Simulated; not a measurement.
Task: W (bcc (W type), space group No. 229) is relaxed with DFT-PBEsol with PAW potentials. What lattice parameters of the conventional cell result?

Result: a = 3.155 Å.

Measured, for comparison: a (Å) 3.160 [static lattice; 0 K; as given in Daniel Mejia-Rodriguez, S. B. Trickey, Physical review. B. (2018), arXiv:1807.09216] against 3.155. The calculation is for a static lattice.

Space group Im-3m (bcc (W type)). The PBEsol relaxation kept the symmetry of its start. The run is not spin-polarised. Spin–orbit coupling is left out wherever it is not named.

Potentials: the earlier of the program's two PAW sets. The files were generated under PBE; for other functionals the program regenerates the frozen cores, and for LDA and PBEsol the local potential too.
